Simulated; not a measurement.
# C₅H₁₀O: one molecule under many settings, part 2 of 2

Gaussian basis; the settings change from run to run. The steps go on from the part before.

## (7) wB97M-V/6-31G

Options: multiplicity 3.

The input, in.yaml:

```yaml
crystal:
  periodic: [false, false, false]
  atoms:
    - {symbol: C, position_ang: [-0.368264, 0.093991, 1.205476]}
    - {symbol: C, position_ang: [1.062875, -0.075275, 0.721049]}
    - {symbol: C, position_ang: [1.079486, -1.014924, -0.487217]}
    - {symbol: O, position_ang: [-0.142440, -1.002339, -1.199622]}
    - {symbol: C, position_ang: [-0.693217, 0.292386, -1.269569]}
    - {symbol: C, position_ang: [-1.208218, 0.739929, 0.100711]}
    - {symbol: H, position_ang: [-0.406771, 0.690814, 2.119535]}
    - {symbol: H, position_ang: [-0.779274, -0.889397, 1.452042]}
    - {symbol: H, position_ang: [1.471220, 0.904432, 0.450949]}
    - {symbol: H, position_ang: [1.709470, -0.476276, 1.505442]}
    - {symbol: H, position_ang: [1.218335, -2.050205, -0.165443]}
    - {symbol: H, position_ang: [1.908159, -0.759073, -1.164337]}
    - {symbol: H, position_ang: [0.059730, 0.998627, -1.651248]}
    - {symbol: H, position_ang: [-1.498168, 0.249959, -2.005266]}
    - {symbol: H, position_ang: [-2.259224, 0.465846, 0.220992]}
    - {symbol: H, position_ang: [-1.153709, 1.831515, 0.166507]}
basis:
  gaussian: {orbitals: 6-31G}
magnetization: {spin_polarized: true, initial_magnetization: 2}
hamiltonian: {xc: {name: wB97M-V}}
output: {forces: true}
```

Run with:

```console
$ dft run in.yaml --threads 2 --pin off --events-out ev --progress --plain --max-ram 22528MiB --backend cpu
```

Standard output:

```text
Functional definition: wB97M-V
  name "wB97M-V"
  cite "Mardirossian & Head-Gordon, J. Chem. Phys. 144, 214110 (2016) doi:10.1063/1.4952647"
  cite "Becke, J. Chem. Phys. 107, 8554 (1997) doi:10.1063/1.475007"
  cite "Vydrov & Van Voorhis, J. Chem. Phys. 133, 244103 (2010) doi:10.1063/1.3521275"
  # Of w^i u^j: cxij and so on, Table III.
  parameter omega = 0.3/bohr
  parameter cx = 0.15
  parameter cx01 = 1.007
  parameter cx10 = 0.259
  parameter css00 = 0.443
  parameter css04 = -1.437
  parameter css10 = -4.535
  parameter css20 = -3.390
  parameter css43 = 4.278
  parameter cos00 = 1.000
  parameter cos10 = 1.358
  parameter cos20 = 2.924
  parameter cos21 = -8.812
  parameter cos60 = -1.390
  parameter cos61 = 9.142
  parameter b = 6.0
  parameter c = 0.01
  gx(w, u) = 1 - cx + cx01*u + cx10*w
  gss(w, u) = css00 + css04*u^4 + css10*w + css20*w^2 + css43*w^4*u^3
  gos(w, u) = cos00 + cos10*w + (cos20 + cos21*u)*w^2 + (cos60 + cos61*u)*w^6
  exchange = spin_sum(e_x_unif_sr(omega)*gx(b97_w, b97_u_x)) + cx*exact_x_sr(omega) + exact_x_lr(omega)
  correlation = spin_sum(e_c_pw_mod_same_spin*gss(b97_w, b97_u_same))
      + integral(e_c_pw_mod_opposite_spin*gos(b97_w_opposite, b97_u_opposite)) + vv10(b, c)
1030 factors; integrals over basis functions are off by at most 1.6e-4 eV
356 factors; integrals over basis functions are off by at most 3.1e-6 eV
mean field evaluation 1: about -7378.1098 eV, gradient 2.3e1 eV
mean field evaluation 2: about -7379.4235 eV, gradient 1.8e1 eV
mean field evaluation 4: about -7380.8727 eV, gradient 2.4e0 eV
mean field evaluation 8: about -7381.1708 eV, gradient 3.5e-1 eV
mean field evaluation 16: about -7381.1763 eV, gradient 1.4e-2 eV
mean field evaluation 32: about -7381.1763 eV, gradient 1.3e-4 eV
mean field -7381.17632139 eV, -271.2532266701 hartree, gradient 6.9e-6 eV, S^2 2.003987; 4 other end points of the search recorded, 0 dependent functions left out
the calculation of the forces begins
reference -7381.17635384 eV, -271.2532278624 hartree; 25, 23 occupied and 49, 51 virtual orbitals, 1030 factors
Total energy: -7381.17635384 eV, -271.2532278624 hartree
Atom 0 at    -0.368264     0.093991     1.205476 Å, force    -0.219155     0.088358     0.476824 eV/Å
Atom 1 at     1.062875    -0.075275     0.721049 Å, force     0.474934     0.037122    -0.564379 eV/Å
Atom 2 at     1.079486    -1.014924    -0.487217 Å, force     5.206535    -0.705965     3.620395 eV/Å
Atom 3 at    -0.142440    -1.002339    -1.199622 Å, force    -1.946102    -2.739729    -2.541305 eV/Å
Atom 4 at    -0.693217     0.292386    -1.269569 Å, force    -4.037531     3.714134    -1.690882 eV/Å
Atom 5 at    -1.208218     0.739929     0.100711 Å, force    -0.163599    -0.029465     0.143759 eV/Å
Atom 6 at    -0.406771     0.690814     2.119535 Å, force     0.057122     0.317841     0.375289 eV/Å
Atom 7 at    -0.779274    -0.889397     1.452042 Å, force    -0.019757    -0.210942    -0.041778 eV/Å
Atom 8 at     1.471220     0.904432     0.450949 Å, force    -0.056448     0.202544    -0.181179 eV/Å
Atom 9 at     1.709470    -0.476276     1.505442 Å, force     0.067681    -0.416619     0.565008 eV/Å
Atom 10 at     1.218335    -2.050205    -0.165443 Å, force    -0.221780    -0.217701    -0.205851 eV/Å
Atom 11 at     1.908159    -0.759073    -1.164337 Å, force    -0.250487     0.312679    -0.430482 eV/Å
Atom 12 at     0.059730     0.998627    -1.651248 Å, force     0.923683    -0.242935     0.464422 eV/Å
Atom 13 at    -1.498168     0.249959    -2.005266 Å, force    -0.092023    -0.377628     0.111842 eV/Å
Atom 14 at    -2.259224     0.465846     0.220992 Å, force    -0.054334    -0.106668    -0.187764 eV/Å
Atom 15 at    -1.153709     1.831515     0.166507 Å, force     0.331263     0.374973     0.086082 eV/Å
Dipole moment:     0.040593     0.083960    -0.028354 e Å
```

Run time: 30 s. Hardware: 2 threads of AMD EPYC 7R13, shared host.

Largest force 6.381 eV/Å, dipole 0.47 D, ⟨S²⟩ 2.004.

## (8) revPBE0/cc-pVTZ-DK

Options: charge +1, multiplicity 2.

Changes to in.yaml since step 7:

```diff
@@ -20,5 +20,6 @@
 basis:
-  gaussian: {orbitals: 6-31G}
-magnetization: {spin_polarized: true, initial_magnetization: 2}
-hamiltonian: {xc: {name: wB97M-V}}
+  gaussian: {orbitals: cc-pVTZ-DK}
+total_charge: 1
+magnetization: {spin_polarized: true, initial_magnetization: 1}
+hamiltonian: {xc: {name: revPBE0}}
 output: {forces: true}
```

Run with:

```console
$ dft run in.yaml --threads 2 --pin off --events-out ev --progress --plain --max-ram 22528MiB --backend cuda --devices 0, --max-vram 18GiB
```

Standard output:

```text
Functional definition: revPBE0
  name "revPBE0"
  cite "Zhang & Yang, Phys. Rev. Lett. 80, 890 (1998) doi:10.1103/PhysRevLett.80.890"
  cite "Adamo & Barone, J. Chem. Phys. 110, 6158 (1999) doi:10.1063/1.478522"
  cite "Perdew, Burke & Ernzerhof, Phys. Rev. Lett. 77, 3865 (1996) doi:10.1103/PhysRevLett.77.3865"
  parameter a = 0.25
  parameter kappa = 1.245
  parameter beta = 0.06672455060314922
  exchange = (1 - a)*pbe_x(kappa = kappa, mu = beta*pi^2/3) + a*exact_x
  correlation = pbe_c(beta = beta)
1637 factors; their error is unknown
mean field evaluation 1: about -7375.3195 eV, gradient 5.4e1 eV
mean field evaluation 2: about -7368.3458 eV, gradient 6.5e1 eV
mean field evaluation 4: about -7388.5739 eV, gradient 5.3e0 eV
mean field evaluation 8: about -7388.7066 eV, gradient 1.5e-1 eV
mean field evaluation 16: about -7388.6881 eV, gradient 4.6e-3 eV
mean field -7388.68812083 eV, -271.5292802077 hartree, gradient 3.7e-5 eV, S^2 0.755001; 2 other end points of the search recorded, 0 dependent functions left out
the calculation of the forces begins
reference -7388.68815811 eV, -271.5292815779 hartree; 24, 23 occupied and 296, 297 virtual orbitals, 1637 factors
Total energy: -7388.68815811 eV, -271.5292815779 hartree
Relativity: scalar
Atom 0 at    -0.368264     0.093991     1.205476 Å, force    -0.349189    -0.155663    -0.275218 eV/Å
Atom 1 at     1.062875    -0.075275     0.721049 Å, force     0.318761     0.869637     0.159426 eV/Å
Atom 2 at     1.079486    -1.014924    -0.487217 Å, force    -0.340376    -1.104875     1.021652 eV/Å
Atom 3 at    -0.142440    -1.002339    -1.199622 Å, force     0.676913     0.836693    -0.031800 eV/Å
Atom 4 at    -0.693217     0.292386    -1.269569 Å, force    -0.587068    -0.156811    -1.641774 eV/Å
Atom 5 at    -1.208218     0.739929     0.100711 Å, force    -0.343606     0.240006     1.687815 eV/Å
Atom 6 at    -0.406771     0.690814     2.119535 Å, force     0.142358     0.133192    -0.095078 eV/Å
Atom 7 at    -0.779274    -0.889397     1.452042 Å, force    -0.005527    -0.020445    -0.013005 eV/Å
Atom 8 at     1.471220     0.904432     0.450949 Å, force     0.030977    -0.007193     0.129555 eV/Å
Atom 9 at     1.709470    -0.476276     1.505442 Å, force     0.121011    -0.180517    -0.249396 eV/Å
Atom 10 at     1.218335    -2.050205    -0.165443 Å, force    -0.001654    -0.086078    -0.346419 eV/Å
Atom 11 at     1.908159    -0.759073    -1.164337 Å, force    -0.053450     0.110710    -0.283543 eV/Å
Atom 12 at     0.059730     0.998627    -1.651248 Å, force     0.225156    -0.148970     0.369120 eV/Å
Atom 13 at    -1.498168     0.249959    -2.005266 Å, force    -0.001541    -0.148366     0.122073 eV/Å
Atom 14 at    -2.259224     0.465846     0.220992 Å, force     0.061779    -0.079797    -0.256558 eV/Å
Atom 15 at    -1.153709     1.831515     0.166507 Å, force     0.105455    -0.101522    -0.296848 eV/Å
Dipole moment:     0.196881     0.103419    -0.154988 e Å
```

It took 4.9 s on 1 × H100 (card shared with other runs) with 2 threads of AMD EPYC 7R13, shared host; peak host memory 0.96 GiB.

Largest force 1.751 eV/Å, ⟨S²⟩ 0.755.

## (9) HF/def2-mTZVPP

Set apart from the defaults: a grid of angular degree 23, the search for lower states set to off.

Changes to in.yaml since step 8:

```diff
@@ -20,6 +20,5 @@
 basis:
-  gaussian: {orbitals: cc-pVTZ-DK}
-total_charge: 1
-magnetization: {spin_polarized: true, initial_magnetization: 1}
-hamiltonian: {xc: {name: revPBE0}}
+  gaussian: {orbitals: def2-mTZVPP, final_grid: {core_spheres: 8, valence_spheres: 7, degree: 23}}
+hamiltonian: {xc: {name: HF}}
+scf: {lower_state_search: off}
 output: {forces: true}
```

Run with:

```console
$ dft run in.yaml --threads 2 --pin off --events-out ev --progress --plain --max-ram 22528MiB --backend cpu
```

Standard output:

```text
Functional definition: HF
  name "HF"
  cite "Fock, Z. Phys. 61, 126 (1930) doi:10.1007/BF01340294"
  parent pbe
  exchange = exact_x
  correlation = 0
these checks for a lower state are left out or cut short: stability, starts, cluster_reference, orbital_swaps, neighbouring_geometries, increment
1575 factors; integrals over basis functions are off by at most 1.3e-3 eV
mean field evaluation 1: about -7345.6887 eV, gradient 4.0e1 eV
mean field evaluation 2: about -7345.6927 eV, gradient 4.0e1 eV
mean field evaluation 4: about -7349.6054 eV, gradient 5.1e0 eV
mean field evaluation 8: about -7349.6712 eV, gradient 2.6e-4 eV
mean field -7349.67118929 eV, -270.0954344205 hartree, gradient 2.3e-6 eV, S^2 0.000000; 0 other end points of the search recorded, 0 dependent functions left out
the calculation of the forces begins
reference -7349.67118929 eV, -270.0954344205 hartree; 24, 24 occupied and 145, 145 virtual orbitals, 1575 factors
Total energy: -7349.67118929 eV, -270.0954344205 hartree
Atom 0 at    -0.368264     0.093991     1.205476 Å, force    -0.190992    -0.148106     0.494644 eV/Å
Atom 1 at     1.062875    -0.075275     0.721049 Å, force     0.360937     0.200416     0.170880 eV/Å
Atom 2 at     1.079486    -1.014924    -0.487217 Å, force     0.196083    -0.513390    -0.353806 eV/Å
Atom 3 at    -0.142440    -1.002339    -1.199622 Å, force     0.301107     0.554909     0.234047 eV/Å
Atom 4 at    -0.693217     0.292386    -1.269569 Å, force    -0.071826    -0.058933    -0.574987 eV/Å
Atom 5 at    -1.208218     0.739929     0.100711 Å, force    -0.346456     0.245555     0.033097 eV/Å
Atom 6 at    -0.406771     0.690814     2.119535 Å, force     0.014636    -0.147035    -0.233084 eV/Å
Atom 7 at    -0.779274    -0.889397     1.452042 Å, force     0.110456     0.284721    -0.056926 eV/Å
Atom 8 at     1.471220     0.904432     0.450949 Å, force    -0.092098    -0.272761     0.084555 eV/Å
Atom 9 at     1.709470    -0.476276     1.505442 Å, force    -0.172036     0.097995    -0.214337 eV/Å
Atom 10 at     1.218335    -2.050205    -0.165443 Å, force    -0.023772     0.349220    -0.100809 eV/Å
Atom 11 at     1.908159    -0.759073    -1.164337 Å, force    -0.337002    -0.115260     0.218695 eV/Å
Atom 12 at     0.059730     0.998627    -1.651248 Å, force    -0.263142    -0.298185     0.123460 eV/Å
Atom 13 at    -1.498168     0.249959    -2.005266 Å, force     0.255014     0.037150     0.238616 eV/Å
Atom 14 at    -2.259224     0.465846     0.220992 Å, force     0.284736     0.077667    -0.036486 eV/Å
Atom 15 at    -1.153709     1.831515     0.166507 Å, force    -0.025646    -0.293962    -0.027558 eV/Å
Dipole moment:     0.112079     0.262032     0.189010 e Å
Checks for a lower state left out: stability, starts, cluster_reference, orbital_swaps, neighbouring_geometries, increment
```

Wall time 3.7 s (2 threads of AMD EPYC 7R13, shared host).

Largest force 0.673 eV/Å, dipole 1.64 D.

## (10) wPBEh/def2-TZVPP

Set apart from the defaults: multiplicity 3, restricted open-shell orbitals.

Changes to in.yaml since step 9:

```diff
@@ -20,5 +20,4 @@
 basis:
-  gaussian: {orbitals: def2-mTZVPP, final_grid: {core_spheres: 8, valence_spheres: 7, degree: 23}}
-hamiltonian: {xc: {name: HF}}
-scf: {lower_state_search: off}
-output: {forces: true}
+  gaussian: {orbitals: def2-TZVPP}
+magnetization: {spin_polarized: false, initial_magnetization: 2}
+hamiltonian: {xc: {name: wPBEh}}
```

Run with:

```console
$ dft run in.yaml --threads 2 --pin off --events-out ev --progress --plain --max-ram 22528MiB --backend cuda --devices 0, --max-vram 18GiB
```

Standard output:

```text
Functional definition: wPBEh
  name "wPBEh"
  cite "Heyd, Scuseria & Ernzerhof, J. Chem. Phys. 118, 8207 (2003) doi:10.1063/1.1564060"
  cite "Krukau, Vydrov, Izmaylov & Scuseria, J. Chem. Phys. 125, 224106 (2006) doi:10.1063/1.2404663"
  cite "Heyd & Scuseria, J. Chem. Phys. 120, 7274 (2004) doi:10.1063/1.1668634"
  cite "Ernzerhof & Perdew, J. Chem. Phys. 109, 3313 (1998) doi:10.1063/1.476928"
  cite "Perdew, Burke & Ernzerhof, Phys. Rev. Lett. 77, 3865 (1996) doi:10.1103/PhysRevLett.77.3865"
  parent pbe
  parameter a = 0.25
  parameter omega = 0.11/bohr
  exchange = wpbe_x - a*pbe_x_sr(omega) + a*exact_x_sr(omega)
  correlation = pbe_c
1641 factors; their error is unknown
123 factors; integrals over basis functions are off by at most 2.2e-7 eV
mean field evaluation 1: about -7370.0299 eV, gradient 7.0e1 eV
mean field evaluation 2: about -7344.6572 eV, gradient 1.2e2 eV
mean field evaluation 4: about -7382.3867 eV, gradient 1.3e1 eV
mean field evaluation 8: about -7382.8604 eV, gradient 1.1e0 eV
mean field evaluation 16: about -7382.8570 eV, gradient 1.5e-2 eV
mean field evaluation 32: about -7382.8570 eV, gradient 7.6e-4 eV
mean field evaluation 64: about -7370.0843 eV, gradient 6.6e1 eV
mean field evaluation 96: about -7382.8440 eV, gradient 1.0e0 eV
mean field -7382.85703057 eV, -271.3149915932 hartree, gradient 2.4e-5 eV, S^2 2.000000; 11 other end points of the search recorded, 0 dependent functions left out
reference -7382.85708432 eV, -271.3149935685 hartree; 25, 23 occupied and 301, 303 virtual orbitals, 1641 factors
Total energy: -7382.85708432 eV, -271.3149935685 hartree
```

It took 11 s on 1 × H100 (card shared with other runs) with 2 threads of AMD EPYC 7R13, shared host; peak host memory 0.97 GiB.

## (11) The runs in one table

| level | charge | multiplicity | geometry | functions | energy (eV) | time |
| --- | --- | --- | --- | --- | --- | --- |
| PBE/pcseg-2 | -1 | 2 | shaken | 320 | -7385.931 | 8.5 s |
| CAM-B3LYP/cc-pVTZ-DK | 0 | 1 | relaxed | 320 | -7397.295 | 3.2 s |
| BLYP/x2c-TZVPPall | 1 | 2 | relaxed | 326 | -7389.706 | 24 s |
| SPW92/6-31++G** | 0 | 1 | shaken | 174 | -7329.984 | 2.2 s |
| PBE-QIDH/def2-TZVPP | 1 | 2 | relaxed | 326 | -7378.614 | 12 s |
| wB97M-V/6-31G | 0 | 3 | relaxed | 74 | -7381.176 | 30 s |
| revPBE0/cc-pVTZ-DK | 1 | 2 | relaxed | 320 | -7388.688 | 4.9 s |
| HF/def2-mTZVPP | 0 | 1 | relaxed | 169 | -7349.671 | 3.7 s |
| wPBEh/def2-TZVPP | 0 | 3 | relaxed | 326 | -7382.857 | 11 s |

## (12) Summary of results

What follows sums up all 2 parts.

| quantity | value |
| --- | --- |
| runs | 9 |
| quickest | SPW92/6-31++G**, 2.2 s |
| slowest | wB97M-V/6-31G, 30 s |
| spread of total energies, same state and geometry | 47.6 eV |
| dipole, same state and geometry | 1.44 to 1.64 D |

**Reading.** wB97M-V/6-31G took 14 times as long as SPW92/6-31++G**. The jobs differ in tasks and options as well as level. At the PBE0-D4/def2-TZVP geometry and in the same state, runs without warnings or point charges leave forces up to 0.67 eV/Å (HF/def2-mTZVPP), against 3.9 eV/Å where the atoms were moved.
